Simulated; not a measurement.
# B₂HF+ (quartet): correlated methods under varied settings

What do other methods and options give for B₂HF+ (quartet) at this geometry, and how long do they take?

Program: an electronic-structure code, Gaussian basis. Level of theory: the settings change from run to run. These are calculated values, not measurements.

28 further runs of the same task are left out: 12 that didn't finish, 16 set aside as unsound or not needed.

## Step 1: What is computed

The geometry is a PBE0/def2-TZVP stationary point (not a proven minimum) of the parent state, kept for this charge and spin.

4 atoms, charge 1, spin multiplicity 4.

Atoms are counted from 1 here; the program's logs count them from 0.

Bond lengths: B1–B2 1.633 Å, B2–F3 1.328 Å, B2–H4 1.205 Å. Angles: B1–B2–F3 125.5°, B1–B2–H4 114.3°, F3–B2–H4 120.2°.

## Step 2: MRCISD+Q(9,6)/STO-3G

in.yaml reads:

```yaml
crystal:
  periodic: [false, false, false]
  atoms:
    - {symbol: B, position_ang: [0.000000, -0.285996, 1.615495]}
    - {symbol: B, position_ang: [0.000000, 0.444539, 0.154784]}
    - {symbol: F, position_ang: [0.000000, -0.177695, -1.018097]}
    - {symbol: H, position_ang: [0.000000, 1.648828, 0.202133]}
basis:
  gaussian: {orbitals: STO-3G, fitting: {mean_field: def2-universal-jkfit}}
total_charge: 1
magnetization: {spin_polarized: false, initial_magnetization: 3}
hamiltonian: {pseudopotentials: {relativity: none}}
correlation: {method: fic_mrcisd_q, electrons: outside_noble_gas, active_space: {window: {electrons: 9, orbitals: 6}}}
scf: {lower_state_search: off}
```

Launch:

```console
$ dft run in.yaml --threads 1 --pin off --events-out ev --progress --plain --max-ram 2393MiB
```

The program printed (excerpt; [...] marks lines left out):

```text
Functional definition: HF
  name "HF"
  cite "Fock, Z. Phys. 61, 126 (1930) doi:10.1007/BF01340294"
  parent pbe
[...]
245 factors; integrals over basis functions are off by at most 5.8e-3 eV
[...]
mean field -3997.80576819 eV, -146.9166521711 hartree, gradient 2.0e-6 eV, S^2 3.750000; 0 other end points of the search recorded, 0 dependent functions left out
reference -3997.80576819 eV, -146.9166521711 hartree; 11, 8 occupied and 5, 8 virtual orbitals, 245 factors
state -3997.86487003 eV, -146.9188241235 hartree
contracted CI cycle   1: correlation 0.00000000 eV, 0.0000000000 hartree, residual 1.04e1 eV
contracted CI cycle   2: correlation -2.36230142 eV, -0.0868129759 hartree, residual 2.38e0 eV
contracted CI cycle   3: correlation -2.50569116 eV, -0.0920824518 hartree, residual 6.78e-1 eV
contracted CI cycle   4: correlation -2.51941263 eV, -0.0925867064 hartree, residual 2.47e-1 eV
contracted CI cycle   5: correlation -2.52158430 eV, -0.0926665137 hartree, residual 1.01e-1 eV
contracted CI cycle   6: correlation -2.52189203 eV, -0.0926778227 hartree, residual 4.27e-2 eV
contracted CI cycle   7: correlation -2.52194317 eV, -0.0926797021 hartree, residual 1.84e-2 eV
contracted CI cycle   8: correlation -2.52195136 eV, -0.0926800031 hartree, residual 7.74e-3 eV
contracted CI cycle   9: correlation -2.52195264 eV, -0.0926800502 hartree, residual 3.16e-3 eV
contracted CI cycle  10: correlation -2.52195286 eV, -0.0926800581 hartree, residual 1.24e-3 eV
state -3997.86487003 eV, -146.9188241235 hartree; corrected -4000.58712150 eV, -147.0188650197 hartree
WARN: 1 active orbitals are nearly empty or full. The corrections depend on them more than the energy does, and are more stable in an active space without them
Total energy: -4000.58712150 eV, -147.0188650197 hartree
Checks for a lower state left out: stability, starts, cluster_reference, orbital_swaps, neighbouring_geometries, increment
```

Wall time 3 s (1 thread of Intel Xeon at 2.50GHz, shared host).

From the report: 12 determinants; active occupations 2.00, 2.00, 2.00, 1.00, 1.00, 1.00. The report marks this result as in doubt.

## Step 3: CASSCF(3,4)/6-31G

in.yaml reads:

```yaml
crystal:
  periodic: [false, false, false]
  atoms:
    - {symbol: B, position_ang: [0.000000, -0.285996, 1.615495]}
    - {symbol: B, position_ang: [0.000000, 0.444539, 0.154784]}
    - {symbol: F, position_ang: [0.000000, -0.177695, -1.018097]}
    - {symbol: H, position_ang: [0.000000, 1.648828, 0.202133]}
basis:
  gaussian: {orbitals: 6-31G}
total_charge: 1
magnetization: {spin_polarized: false, initial_magnetization: 3}
correlation: {active_space: {window: {electrons: 3, orbitals: 4}, states: [{multiplicity: 4, weights: [1, 0.5]}]}}
scf: {lower_state_search: off}
output: {forces: true}
```

Launched as before.

The program printed (excerpt; [...] marks lines left out):

```text
Functional definition: HF
  name "HF"
  cite "Fock, Z. Phys. 61, 126 (1930) doi:10.1007/BF01340294"
  parent pbe
[...]
620 factors; integrals over basis functions are off by at most 1.6e-7 eV
[...]
mean field -4049.55527527 eV, -148.8184114792 hartree, gradient 1.9e-6 eV, S^2 3.750000; 0 other end points of the search recorded, 0 dependent functions left out
reference -4049.55527527 eV, -148.8184114792 hartree; 11, 8 occupied and 18, 21 virtual orbitals, 620 factors
state -4049.54769286 eV, -148.8181328307 hartree
state -4048.62002520 eV, -148.7840416729 hartree
[...]
Total energy: -4049.23847031 eV, -148.8067691115 hartree
Atom 0 at     0.000000    -0.285996     1.615495 Å, force     0.000000    -0.232266     1.965916 eV/Å
Atom 1 at     0.000000     0.444539     0.154784 Å, force    -0.000000    -2.406926    -4.229188 eV/Å
Atom 2 at     0.000000    -0.177695    -1.018097 Å, force     0.000000     0.971111     1.472061 eV/Å
Atom 3 at     0.000000     1.648828     0.202133 Å, force     0.000000     1.668080     0.791212 eV/Å
Dipole moment:    -0.000000     0.514204     0.784283 e Å
Checks for a lower state left out: stability, starts, cluster_reference, orbital_swaps, neighbouring_geometries, increment
```

Wall time 2.5 s (1 thread of Intel Xeon at 2.50GHz, shared host).

From the report: 4 determinants; active occupations (of the averaged states) 1.00, 1.00, 0.67, 0.33.

## Step 4: CASCI(5,5)/6-31G

in.yaml reads:

```yaml
crystal:
  periodic: [false, false, false]
  atoms:
    - {symbol: B, position_ang: [0.000000, -0.285996, 1.615495]}
    - {symbol: B, position_ang: [0.000000, 0.444539, 0.154784]}
    - {symbol: F, position_ang: [0.000000, -0.177695, -1.018097]}
    - {symbol: H, position_ang: [0.000000, 1.648828, 0.202133]}
basis:
  gaussian: {orbitals: 6-31G, point_charges: [{charge: 1.00, position_ang: [4.428, -0.003, 0.372]}]}
total_charge: 1
magnetization: {spin_polarized: false, initial_magnetization: 3}
hamiltonian: {pseudopotentials: {relativity: none}}
correlation: {active_space: {window: {electrons: 5, orbitals: 5}, fixed_orbitals: true}}
```

Same command.

The program printed:

```text
Functional definition: HF
  name "HF"
  cite "Fock, Z. Phys. 61, 126 (1930) doi:10.1007/BF01340294"
  parent pbe
  exchange = exact_x
  correlation = 0
359 factors; integrals over basis functions are off by at most 2.6e-4 eV
mean field evaluation 1: about -4039.1039 eV, gradient 5.3e1 eV
mean field evaluation 2: about -4039.2169 eV, gradient 5.3e1 eV
mean field evaluation 4: about -4045.8266 eV, gradient 1.2e1 eV
mean field evaluation 8: about -4046.3830 eV, gradient 9.9e-1 eV
mean field evaluation 16: about -4046.4345 eV, gradient 6.0e-4 eV
mean field evaluation 32: about -4044.0366 eV, gradient 8.8e0 eV
mean field evaluation 64: about -4039.1027 eV, gradient 5.3e1 eV
mean field -4046.43451981 eV, -148.7037258312 hartree, gradient 2.2e-6 eV, S^2 3.750000; 5 other end points of the search recorded, 0 dependent functions left out
reference -4046.43451981 eV, -148.7037258312 hartree; 11, 8 occupied and 18, 21 virtual orbitals, 359 factors
state -4046.44254843 eV, -148.7040208774 hartree
Total energy: -4046.44254843 eV, -148.7040208774 hartree
```

Wall time 2.6 s (1 thread of Intel Xeon at 2.50GHz, shared host).

From the report: 25 determinants; active occupations 2.00, 1.00, 1.00, 1.00, 0.00.

## Step 5: MRCISD+Q(relaxed)(5,4)/STO-3G

in.yaml reads:

```yaml
crystal:
  periodic: [false, false, false]
  atoms:
    - {symbol: B, position_ang: [0.000000, -0.285996, 1.615495]}
    - {symbol: B, position_ang: [0.000000, 0.444539, 0.154784]}
    - {symbol: F, position_ang: [0.000000, -0.177695, -1.018097]}
    - {symbol: H, position_ang: [0.000000, 1.648828, 0.202133]}
basis:
  gaussian: {orbitals: STO-3G}
total_charge: 1
magnetization: {spin_polarized: false, initial_magnetization: 3}
correlation: {method: fic_mrcisd_q_relaxed, electrons: outside_noble_gas, active_space: {window: {electrons: 5, orbitals: 4}}}
```

The command is unchanged.

The program printed (excerpt; [...] marks lines left out):

```text
Functional definition: HF
  name "HF"
  cite "Fock, Z. Phys. 61, 126 (1930) doi:10.1007/BF01340294"
  parent pbe
[...]
212 factors; integrals over basis functions are off by at most 2.1e-4 eV
[...]
mean field -3997.79679761 eV, -146.9163225081 hartree, gradient 2.0e-6 eV, S^2 3.750000; 7 other end points of the search recorded, 0 dependent functions left out
reference -3997.79679761 eV, -146.9163225081 hartree; 11, 8 occupied and 5, 8 virtual orbitals, 212 factors
state -3997.79679761 eV, -146.9163225081 hartree
contracted CI cycle   1: correlation 0.00000000 eV, 0.0000000000 hartree, residual 1.04e1 eV
contracted CI cycle   2: correlation -2.31311305 eV, -0.0850053367 hartree, residual 2.78e0 eV
contracted CI cycle   3: correlation -2.60598943 eV, -0.0957683450 hartree, residual 1.43e0 eV
contracted CI cycle   4: correlation -2.67483209 eV, -0.0982982662 hartree, residual 6.63e-1 eV
contracted CI cycle   5: correlation -2.68892671 eV, -0.0988162340 hartree, residual 2.96e-1 eV
contracted CI cycle   6: correlation -2.69180809 eV, -0.0989221229 hartree, residual 1.42e-1 eV
contracted CI cycle   7: correlation -2.69255423 eV, -0.0989495427 hartree, residual 7.28e-2 eV
contracted CI cycle   8: correlation -2.69271960 eV, -0.0989556203 hartree, residual 3.22e-2 eV
contracted CI cycle   9: correlation -2.69275020 eV, -0.0989567445 hartree, residual 1.41e-2 eV
contracted CI cycle  10: correlation -2.69275685 eV, -0.0989569891 hartree, residual 6.51e-3 eV
contracted CI cycle  11: correlation -2.69275817 eV, -0.0989570376 hartree, residual 3.27e-3 eV
contracted CI cycle  12: correlation -2.69275846 eV, -0.0989570482 hartree, residual 1.27e-3 eV
contracted CI cycle  13: correlation -2.69275850 eV, -0.0989570498 hartree, residual 5.79e-4 eV
state -3997.79679761 eV, -146.9163225081 hartree; corrected -4000.76342997 eV, -147.0253442364 hartree
WARN: 1 active orbitals are nearly empty or full. The corrections depend on them more than the energy does, and are more stable in an active space without them
Total energy: -4000.76342997 eV, -147.0253442364 hartree
```

Run time: 4.5 s. Hardware: 1 thread of Intel Xeon at 2.50GHz, shared host.

From the report: 3 determinants; active occupations 2.00, 1.00, 1.00, 1.00. The report marks this result as in doubt.

## Step 6: BCCD on ROHF/cc-pVDZ

in.yaml: that of step 5 with these lines changed.

```diff
@@ -8,5 +8,7 @@
 basis:
-  gaussian: {orbitals: STO-3G}
+  gaussian: {orbitals: cc-pVDZ, fitting: {mean_field: def2-universal-jkfit}}
 total_charge: 1
 magnetization: {spin_polarized: false, initial_magnetization: 3}
-correlation: {method: fic_mrcisd_q_relaxed, electrons: outside_noble_gas, active_space: {window: {electrons: 5, orbitals: 4}}}
+correlation: {method: bccd, electrons: valence}
+scf: {omitted_lower_state_checks: [cluster_reference]}
+output: {forces: true}
```

Launched as before.

The program printed (excerpt; [...] marks lines left out):

```text
Functional definition: HF
  name "HF"
  cite "Fock, Z. Phys. 61, 126 (1930) doi:10.1007/BF01340294"
  parent pbe
[...]
245 factors; integrals over basis functions are off by at most 2.8e-1 eV
[...]
mean field -4051.13211649 eV, -148.8763593249 hartree, gradient 2.8e-6 eV, S^2 3.750000; 12 other end points of the search recorded, 0 dependent functions left out
3 core orbitals not correlated: weight in the atoms' cores, before any rotation towards them, 1.000 or more for the frozen orbitals, at most 0.000 for the correlated occupied ones
reference -4051.13211649 eV, -148.8763593249 hartree; 8, 5 occupied and 36, 39 virtual orbitals, 245 factors
second order -7.85466862 eV of doubles, -0.11872663 eV of singles
cycle   1  -8.05959989 eV  change   -8.3e-2 eV  update   1.1e-1
[...]
cycle  20  -8.49277947 eV  change    9.5e-8 eV  update   4.7e-7
[...]
Total energy: -4059.62489596 eV, -149.1884632139 hartree
Atom 0 at     0.000000    -0.285996     1.615495 Å, force    -0.000000     0.245869     0.910820 eV/Å
Atom 1 at     0.000000     0.444539     0.154784 Å, force     0.000000    -3.503040    -3.159270 eV/Å
Atom 2 at     0.000000    -0.177695    -1.018097 Å, force    -0.000000     1.153651     1.607836 eV/Å
Atom 3 at     0.000000     1.648828     0.202133 Å, force    -0.000000     2.103520     0.640614 eV/Å
Dipole moment:     0.000000     0.369752     0.708302 e Å
Checks for a lower state left out: cluster_reference
```

Run time: 24 s. Hardware: 1 thread of Intel Xeon at 2.50GHz, shared host.

From the report: correlation -8.4928 eV; largest double amplitude 0.07.

(Continued in part 2 of 2.)
